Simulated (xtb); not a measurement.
xtb input (GFN2-xTB):

```bash
xtb mol.xyz --gfn 2 --ohess tight --chrg -1 --uhf 0
```
mol.xyz:
```
5

C      0.00697048     0.01965630     0.00429468
O      1.33534519    -0.24868656    -0.06236283
H     -0.45649550    -0.09809115     1.04304623
H     -0.28369117     1.06723083    -0.30961557
H     -0.62336651    -0.70039499    -0.62453304
```

Output:

```
           -------------------------------------------------
          |                Calculation Setup                |
           -------------------------------------------------

           -------------------------------------------------
          |                 G F N 2 - x T B                 |
           -------------------------------------------------

        Reference                      10.1021/acs.jctc.8b01176
      * Hamiltonian:
        H0-scaling (s, p, d)           1.850000    2.230000    2.230000
        zeta-weighting                 0.500000
      * Dispersion:
        s8                             2.700000
        a1                             0.520000
        a2                             5.000000
        s9                             5.000000
      * Repulsion:
        kExp                           1.500000    1.000000
        rExp                           1.000000
      * Coulomb:
        alpha                          2.000000
        third order                    shell-resolved
        anisotropic                    true
        a3                             3.000000
        a5                             4.000000
        cn-shift                       1.200000
        cn-exp                         4.000000
        max-rad                        5.000000

          ...................................................
          :                      SETUP                      :
          :.................................................:
          :  # basis functions                  11          :
          :  # atomic orbitals                  11          :
          :  # shells                            7          :
          :  # electrons                        14          :
          :  max. iterations                   250          :
          :  Hamiltonian                  GFN2-xTB          :
          :  restarted?                      false          :
          :  GBSA solvation                  false          :
          :  PC potential                    false          :
          :  electronic temp.          300.0000000     K    :
          :  accuracy                    1.0000000          :
          :  -> integral cutoff          0.2500000E+02      :
          :  -> integral neglect         0.1000000E-07      :
          :  -> SCF convergence          0.1000000E-05 Eh   :
          :  -> wf. convergence          0.1000000E-03 e    :
          :  Broyden damping             0.4000000          :
          :  net charge                         -1          :
          :  unpaired electrons                  0          :
          ...................................................

 iter      E             dE          RMSdq      gap      omega  full diag
   1     -7.8147611 -0.781476E+01  0.619E+00   13.10       0.0  T
   2     -7.9130594 -0.982983E-01  0.228E+00   10.70       1.0  T
   3     -7.9144096 -0.135024E-02  0.130E+00   10.69       1.0  T
   4     -7.9146809 -0.271283E-03  0.321E-01   10.56       1.0  T
   5     -7.9147137 -0.327684E-04  0.628E-02   10.74       1.0  T
   6     -7.9147260 -0.123471E-04  0.448E-02   10.68       1.0  T
[...]
     4   1 H    0.979 --     1 C    0.914
     5   1 H    0.979 --     1 C    0.914
Molecule has the following symmetry elements: (C3) 3*(sigma)
It seems to be the C3v point group
 ---------------------------------------------------------------------------

Topologies differ in total number of bonds
Writing topology from bond orders to xtbtopo.mol

molecular dipole:
                 x           y           z       tot (Debye)
 q only:       -1.517       0.271       0.052
   full:       -1.943       0.351       0.072       5.022
molecular quadrupole (traceless):
                xx          xy          yy          xz          yz          zz
 q only:       -4.150       1.159       1.973       0.250      -0.045       2.176
  q+dip:       -5.874       1.645       2.792       0.360      -0.067       3.082
   full:       -5.555       1.553       2.641       0.338      -0.062       2.914

           -------------------------------------------------
          |                Geometry Summary                 |
           -------------------------------------------------

      molecular mass/u    :       31.0339631
   center of mass at/Å    :        0.6447102      -0.1138739      -0.0198219
  moments of inertia/u·Å² :        0.3282042E+01   0.1732594E+02   0.1732856E+02
rotational constants/cm⁻¹ :        0.5136324E+01   0.9729706E+00   0.9728238E+00

           -------------------------------------------------
          |               Frequency Printout                |
           -------------------------------------------------
 projected vibrational frequencies (cm⁻¹)
eigval :       -0.00    -0.00     0.00     0.00     0.00     0.00
eigval :     1181.24  1181.45  1209.05  1486.36  1487.51  1506.62
eigval :     2065.31  2067.76  2366.25
 reduced masses (amu)
   1:  9.91   2: 14.40   3:  7.26   4:  7.26   5: 11.86   6:  9.77   7:  4.71   8:  4.70
   9: 13.61  10:  1.68  11:  1.68  12:  2.16  13:  1.42  14:  1.42  15:  1.26
 IR intensities (km·mol⁻¹)
   1: 17.08   2: 36.60   3:  5.84   4: 16.83   5: 24.69   6: 10.38   7: 68.06   8: 67.71
   9:553.58  10:167.65  11:167.21  12:256.39  13:634.36  14:634.05  15:497.60
 Raman intensities (Ä⁴*amu⁻¹)
   1:  0.00   2:  0.00   3:  0.00   4:  0.00   5:  0.00   6:  0.00   7:  0.00   8:  0.00
   9:  0.00  10:  0.00  11:  0.00  12:  0.00  13:  0.00  14:  0.00  15:  0.00
 output can be read by thermo (or use thermo option).
 writing <g98.out> molden fake output.
 recommended (thermochemical) frequency scaling factor: 1.0
           -------------------------------------------------
          |             Thermodynamic Functions             |
           -------------------------------------------------

c3v symmetry found (for desy threshold:  0.10E+00) used in thermo

          ...................................................
          :                      SETUP                      :
          :.................................................:
          :  # frequencies                           9      :
          :  # imaginary freq.                       0      :
          :  linear?                             false      :
          :  only rotor calc.                    false      :
          :  symmetry                              c3v      :
          :  rotational number                       3      :
          :  scaling factor                  1.0000000      :
          :  rotor cutoff                   50.0000000 cm⁻¹ :
          :  imag. cutoff                  -20.0000000 cm⁻¹ :
          :.................................................:

    mode    ω/cm⁻¹     T·S(HO)/kcal·mol⁻¹    T·S(FR)/kcal·mol⁻¹   T·S(vib)
   ------------------------------------------------------------------------
   ------------------------------------------------------------------------

   temp. (K)  partition function   enthalpy   heat capacity  entropy
                                   cal/mol     cal/K/mol   cal/K/mol   J/K/mol
 298.15  VIB   1.01                   42.938      0.885      0.168
         ROT   799.                  888.752      2.981     16.263
         INT   809.                  931.691      3.866     16.431
         TR   0.167E+27             1481.254      4.968     36.214
         TOT                        2412.9446     8.8341    52.6448   220.2660
Note: The following floating-point exceptions are signalling: IEEE_DENORMAL
normal termination of xtb

       T/K    H(0)-H(T)+PV         H(T)/Eh          T*S/Eh         G(T)/Eh
   ------------------------------------------------------------------------
    298.15    0.384527E-02    0.369961E-01    0.250133E-01    0.119829E-01
   ------------------------------------------------------------------------

         :::::::::::::::::::::::::::::::::::::::::::::::::::::
         ::                  THERMODYNAMIC                  ::
         :::::::::::::::::::::::::::::::::::::::::::::::::::::
         :: total free energy          -7.859667836791 Eh   ::
         ::.................................................::
         :: total energy               -7.871650690741 Eh   ::
         :: zero point energy           0.033150842031 Eh   ::
         :: G(RRHO) w/o ZPVE           -0.021167988081 Eh   ::
         :: G(RRHO) contrib.            0.011982853950 Eh   ::
         :::::::::::::::::::::::::::::::::::::::::::::::::::::

optimized geometry written to: xtbopt.xyz

           -------------------------------------------------
          | TOTAL ENERGY               -7.871650690741 Eh   |
          | TOTAL ENTHALPY             -7.834654576691 Eh   |
          | TOTAL FREE ENERGY          -7.859667836791 Eh   |
          | GRADIENT NORM               0.000280610156 Eh/α |
          | HOMO-LUMO GAP              10.728157043804 eV   |
           -------------------------------------------------

------------------------------------------------------------------------
------------------------------------------------------------------------
 total:
 SCF:
 ANC optimizer:
 analytical hessian:
```
